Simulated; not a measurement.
# N2H (doublet): one geometry, many settings at angle N2–N1–H3 = 125.6°

Aim: run N2H (doublet) at one geometry under a spread of methods and options, and see what each costs and gives.

The runs use an electronic-structure code, Gaussian basis; the settings change from run to run.

15 further runs of the same task are left out: 1 for a known fault of the program, 12 that didn't finish, 2 set aside as unsound or not needed.

## (1) The system

The geometry derives from a PBE0/def2-TZVP stationary point (not a proven minimum). One angle is set to the value named; bond lengths are kept.

3 atoms, charge 0, spin multiplicity 2.

Atoms are counted from 1 here; the program's logs count them from 0.

Bond lengths: N1–N2 1.165 Å, N1–H3 1.057 Å. Angles: N2–N1–H3 125.6°.

Geometry (Å):

```xyz
3

N     0.0000   -0.0882    0.5343
N     0.0000    0.0379   -0.6235
H     0.0000    0.6992    1.2388
```

## (2) CASCI(1,5)/cc-pVDZ

The input, in.yaml:

```yaml
crystal:
  periodic: [false, false, false]
  atoms:
    - {symbol: N, position_ang: [0.000000, -0.088225, 0.534340]}
    - {symbol: N, position_ang: [0.000000, 0.037912, -0.623485]}
    - {symbol: H, position_ang: [0.000000, 0.699172, 1.238786]}
basis:
  gaussian: {orbitals: cc-pVDZ, point_charges: [{charge: 0.50, position_ang: [4.057, -0.521, 0.750]}]}
magnetization: {spin_polarized: false, initial_magnetization: 1}
correlation: {active_space: {window: {electrons: 1, orbitals: 5}, fixed_orbitals: true}}
scf: {lower_state_search: light}
```

Started as:

```sh
$ dft run in.yaml --threads 1 --pin off --events-out ev --progress --plain --max-ram 2393MiB
```

The log of the run:

```text
Functional definition: HF
  name "HF"
  cite "Fock, Z. Phys. 61, 126 (1930) doi:10.1007/BF01340294"
  parent pbe
  exchange = exact_x
  correlation = 0
319 factors; integrals over basis functions are off by at most 1.6e-3 eV
mean field evaluation 1: about -2976.9813 eV, gradient 1.3e1 eV
mean field evaluation 2: about -2976.9843 eV, gradient 1.3e1 eV
mean field evaluation 4: about -2977.5614 eV, gradient 3.3e0 eV
mean field evaluation 8: about -2977.6245 eV, gradient 2.8e-1 eV
mean field -2977.62603368 eV, -109.4257384303 hartree, gradient 9.1e-6 eV, S^2 0.750000; 0 other end points of the search recorded, 0 dependent functions left out
reference -2977.62603368 eV, -109.4257384303 hartree; 8, 7 occupied and 25, 26 virtual orbitals, 319 factors
state -2977.62603368 eV, -109.4257384303 hartree
Total energy: -2977.62603368 eV, -109.4257384303 hartree
```

It took 0.15 s on 1 thread of Arm Neoverse V1, shared host.

From the report: 5 determinants; active occupations 1.00, 0.00, 0.00, 0.00, 0.00. With so small a space the active step adds no correlation: the energy is the mean field's.

## (3) CCSD on UHF/def2-SVP

The input, in.yaml:

```yaml
crystal:
  periodic: [false, false, false]
  atoms:
    - {symbol: N, position_ang: [0.000000, -0.088225, 0.534340]}
    - {symbol: N, position_ang: [0.000000, 0.037912, -0.623485]}
    - {symbol: H, position_ang: [0.000000, 0.699172, 1.238786]}
basis:
  gaussian: {orbitals: def2-SVP}
magnetization: {spin_polarized: true, initial_magnetization: 1}
correlation: {method: ccsd, electrons: valence}
output: {forces: true}
```

Launched as before.

The log of the run:

```text
Functional definition: HF
  name "HF"
  cite "Fock, Z. Phys. 61, 126 (1930) doi:10.1007/BF01340294"
  parent pbe
  exchange = exact_x
  correlation = 0
335 factors; integrals over basis functions are off by at most 1.8e-3 eV
mean field evaluation 1: about -2974.2884 eV, gradient 1.1e1 eV
mean field evaluation 2: about -2974.2920 eV, gradient 1.1e1 eV
mean field evaluation 4: about -2975.0316 eV, gradient 2.6e0 eV
mean field evaluation 8: about -2975.1177 eV, gradient 3.5e-1 eV
mean field evaluation 16: about -2975.1469 eV, gradient 5.1e-4 eV
mean field evaluation 32: about -2975.1469 eV, gradient 1.3e-2 eV
mean field evaluation 64: about -2973.2562 eV, gradient 1.3e0 eV
mean field -2975.14693919 eV, -109.3346333884 hartree, gradient 2.4e-6 eV, S^2 0.844859; 4 other end points of the search recorded, 0 dependent functions left out
determinant -2975.14693919 eV, -109.3346333884 hartree, with singles and doubles -2983.71753800 eV, -109.6495970852 hartree
determinant -2973.28460687 eV, -109.2661939378 hartree, with singles and doubles -2981.87017315 eV, -109.5817076792 hartree
2 core orbitals not correlated: weight in the atoms' cores, before any rotation towards them, 1.000 or more for the frozen orbitals, at most 0.000 for the correlated occupied ones
reference -2975.14693919 eV, -109.3346333884 hartree; 6, 5 occupied and 25, 26 virtual orbitals, 335 factors
second order -7.91686144 eV of doubles, -0.00000000 eV of singles
cycle   1  -8.57072572 eV  change   -1.3e-4 eV  update   1.3e-3
cycle   2  -8.57120917 eV  change   -4.8e-4 eV  update   7.3e-4
cycle   3  -8.57073984 eV  change    4.7e-4 eV  update   2.9e-4
cycle   4  -8.57072357 eV  change    1.6e-5 eV  update   1.3e-4
cycle   5  -8.57110023 eV  change   -3.8e-4 eV  update   4.7e-5
cycle   6  -8.57114539 eV  change   -4.5e-5 eV  update   1.3e-5
cycle   7  -8.57115090 eV  change   -5.5e-6 eV  update   5.4e-6
cycle   8  -8.57115341 eV  change   -2.5e-6 eV  update   2.0e-6
cycle   9  -8.57115484 eV  change   -1.4e-6 eV  update   7.7e-7
the calculation of the forces begins
Total energy: -2983.71809403 eV, -109.6496175189 hartree
Atom 0 at     0.000000    -0.088225     0.534340 Å, force     0.000000    -1.049202     1.553226 eV/Å
Atom 1 at     0.000000     0.037912    -0.623485 Å, force     0.000000     0.647679    -1.143206 eV/Å
Atom 2 at     0.000000     0.699172     1.238786 Å, force    -0.000000     0.401523    -0.410020 eV/Å
Dipole moment:    -0.000000     0.250101     0.354640 e Å
```

Run time: 1.9 s. Hardware: 1 thread of Arm Neoverse V1, shared host.

From the report: ⟨S²⟩ of the determinant 0.845 (pure doublet: 0.75); correlation -8.5712 eV; T1 0.040; largest double amplitude 0.13.

## (4) CCSDT on UHF/cc-pVDZ

Changes to in.yaml since step 3:

```diff
@@ -7,5 +7,4 @@
 basis:
-  gaussian: {orbitals: def2-SVP}
+  gaussian: {orbitals: cc-pVDZ}
 magnetization: {spin_polarized: true, initial_magnetization: 1}
-correlation: {method: ccsd, electrons: valence}
-output: {forces: true}
+correlation: {method: ccsdt, electrons: all}
```

The command is unchanged.

The log of the run:

```text
Functional definition: HF
  name "HF"
  cite "Fock, Z. Phys. 61, 126 (1930) doi:10.1007/BF01340294"
  parent pbe
  exchange = exact_x
  correlation = 0
597 factors; integrals over basis functions are off by at most 1.1e-7 eV
mean field evaluation 1: about -2976.9964 eV, gradient 1.1e1 eV
mean field evaluation 2: about -2976.9994 eV, gradient 1.1e1 eV
mean field evaluation 4: about -2977.7387 eV, gradient 2.6e0 eV
mean field evaluation 8: about -2977.8228 eV, gradient 3.4e-1 eV
mean field evaluation 16: about -2977.8489 eV, gradient 1.9e-6 eV
mean field evaluation 32: about -2977.8489 eV, gradient 1.1e-2 eV
mean field evaluation 64: about -2975.9647 eV, gradient 2.4e-1 eV
mean field evaluation 96: about -2975.9652 eV, gradient 6.1e-4 eV
mean field -2977.84890947 eV, -109.4339289647 hartree, gradient 3.2e-6 eV, S^2 0.838111; 4 other end points of the search recorded, 0 dependent functions left out
determinant -2977.84890947 eV, -109.4339289647 hartree, with singles and doubles -2986.51807630 eV, -109.7525149693 hartree
determinant -2975.96519731 eV, -109.3647038196 hartree, with singles and doubles -2984.65138031 eV, -109.6839151569 hartree
reference -2977.84890947 eV, -109.4339289647 hartree; 8, 7 occupied and 25, 26 virtual orbitals, 597 factors
second order -8.03430302 eV of doubles, -0.00000000 eV of singles
cycle   1  -8.17500026 eV  change   -1.4e-1 eV  update   9.7e-2
cycle   2  -8.67778833 eV  change   -5.0e-1 eV  update   4.6e-2
cycle   3  -9.01723356 eV  change   -3.4e-1 eV  update   3.3e-2
cycle   4  -8.98892571 eV  change    2.8e-2 eV  update   1.5e-2
cycle   5  -8.98177320 eV  change    7.2e-3 eV  update   8.2e-3
cycle   6  -8.99265298 eV  change   -1.1e-2 eV  update   2.5e-3
cycle   7  -8.99072368 eV  change    1.9e-3 eV  update   1.2e-3
cycle   8  -8.98959996 eV  change    1.1e-3 eV  update   7.1e-4
cycle   9  -8.99031146 eV  change   -7.1e-4 eV  update   4.1e-4
cycle  10  -8.99027936 eV  change    3.2e-5 eV  update   2.0e-4
cycle  11  -8.99067477 eV  change   -4.0e-4 eV  update   1.0e-4
cycle  12  -8.99069661 eV  change   -2.2e-5 eV  update   5.1e-5
cycle  13  -8.99070814 eV  change   -1.2e-5 eV  update   3.0e-5
cycle  14  -8.99072063 eV  change   -1.2e-5 eV  update   1.4e-5
cycle  15  -8.99073388 eV  change   -1.3e-5 eV  update   6.5e-6
cycle  16  -8.99073631 eV  change   -2.4e-6 eV  update   3.0e-6
cycle  17  -8.99073613 eV  change    1.8e-7 eV  update   1.4e-6
cycle  18  -8.99073517 eV  change    9.6e-7 eV  update   7.4e-7
cycle  19  -8.99073409 eV  change    1.1e-6 eV  update   3.5e-7
Total energy: -2986.83964356 eV, -109.7643323483 hartree
```

Run time: 13 s. Hardware: 1 thread of Arm Neoverse V1, shared host.

From the report: ⟨S²⟩ of the determinant 0.838 (pure doublet: 0.75); correlation -8.9907 eV; T1 0.034; largest double amplitude 0.14.

## (5) CCSD(T) on UHF/cc-pVDZ

Changes to in.yaml since step 4:

```diff
@@ -7,4 +7,5 @@
 basis:
-  gaussian: {orbitals: cc-pVDZ}
+  gaussian: {orbitals: cc-pVDZ, fitting: {mean_field: def2-universal-jkfit}}
 magnetization: {spin_polarized: true, initial_magnetization: 1}
-correlation: {method: ccsdt, electrons: all}
+correlation: {method: ccsd_t, electrons: outside_noble_gas}
+scf: {omitted_lower_state_checks: [cluster_reference]}
```

Launched as before.

The log of the run:

```text
Functional definition: HF
  name "HF"
  cite "Fock, Z. Phys. 61, 126 (1930) doi:10.1007/BF01340294"
  parent pbe
  exchange = exact_x
  correlation = 0
these checks for a lower state are left out or cut short: cluster_reference
172 factors; integrals over basis functions are off by at most 2.3e-1 eV
mean field evaluation 1: about -2976.9984 eV, gradient 1.1e1 eV
mean field evaluation 2: about -2977.6363 eV, gradient 4.6e0 eV
mean field evaluation 4: about -2977.7844 eV, gradient 1.0e0 eV
mean field evaluation 8: about -2977.8271 eV, gradient 3.0e-1 eV
mean field evaluation 16: about -2977.8408 eV, gradient 2.7e-1 eV
mean field -2977.84707324 eV, -109.4338614845 hartree, gradient 2.0e-6 eV, S^2 0.838137; 2 other end points of the search recorded, 0 dependent functions left out
2 core orbitals not correlated: weight in the atoms' cores, before any rotation towards them, 1.000 or more for the frozen orbitals, at most 0.000 for the correlated occupied ones
reference -2977.84707324 eV, -109.4338614845 hartree; 6, 5 occupied and 25, 26 virtual orbitals, 172 factors
second order -7.91572074 eV of doubles, -0.00000000 eV of singles
cycle   1  -8.06888946 eV  change   -1.5e-1 eV  update   8.7e-2
cycle   2  -8.41487477 eV  change   -3.5e-1 eV  update   3.7e-2
cycle   3  -8.55211796 eV  change   -1.4e-1 eV  update   2.6e-2
cycle   4  -8.56115661 eV  change   -9.0e-3 eV  update   1.1e-2
cycle   5  -8.56343939 eV  change   -2.3e-3 eV  update   3.7e-3
cycle   6  -8.56373945 eV  change   -3.0e-4 eV  update   1.3e-3
cycle   7  -8.56387115 eV  change   -1.3e-4 eV  update   4.1e-4
cycle   8  -8.56384796 eV  change    2.3e-5 eV  update   1.9e-4
cycle   9  -8.56385736 eV  change   -9.4e-6 eV  update   8.2e-5
cycle  10  -8.56389902 eV  change   -4.2e-5 eV  update   3.0e-5
cycle  11  -8.56389660 eV  change    2.4e-6 eV  update   8.7e-6
perturbative correction -0.29862166 eV, -0.0109741435 hartree
Total energy: -2986.70959151 eV, -109.7595530234 hartree
Checks for a lower state left out: cluster_reference
```

Run time: 0.73 s. Hardware: 1 thread of Arm Neoverse V1, shared host.

From the report: ⟨S²⟩ of the determinant 0.838 (pure doublet: 0.75); correlation -8.8625 eV; T1 0.039; largest double amplitude 0.12.

## (6) CISD/x2c-TZVPPall

The input, in.yaml:

```yaml
crystal:
  periodic: [false, false, false]
  atoms:
    - {symbol: N, position_ang: [0.000000, -0.088225, 0.534340]}
    - {symbol: N, position_ang: [0.000000, 0.037912, -0.623485]}
    - {symbol: H, position_ang: [0.000000, 0.699172, 1.238786]}
basis:
  gaussian: {orbitals: x2c-TZVPPall}
magnetization: {spin_polarized: false, initial_magnetization: 1}
correlation: {active_space: {ras: {orbitals: [7, 1, 68], electrons: 15, max_holes: 2, max_particles: 2}, fixed_orbitals: true}}
```

Same command.

The log of the run:

```text
Functional definition: HF
  name "HF"
  cite "Fock, Z. Phys. 61, 126 (1930) doi:10.1007/BF01340294"
  parent pbe
  exchange = exact_x
  correlation = 0
476 factors; integrals over basis functions are off by at most 8.8e-4 eV
mean field evaluation 1: about -2979.4239 eV, gradient 1.4e1 eV
mean field evaluation 2: about -2979.4305 eV, gradient 1.4e1 eV
mean field evaluation 4: about -2980.0692 eV, gradient 3.5e0 eV
mean field evaluation 8: about -2980.1378 eV, gradient 3.6e-1 eV
mean field -2980.14033021 eV, -109.5181371234 hartree, gradient 3.7e-6 eV, S^2 0.750000; 0 other end points of the search recorded, 0 dependent functions left out
reference -2980.14033021 eV, -109.5181371234 hartree; 8, 7 occupied and 68, 69 virtual orbitals, 476 factors
state -2990.86171858 eV, -109.9121408789 hartree
Total energy: -2990.86171858 eV, -109.9121408789 hartree
Relativity: scalar
```

Wall time 35 s (1 thread of Arm Neoverse V1, shared host); peak memory 0.37 GiB.

From the report: 307,761 determinants.

(Part 1 of 2 ends here.)
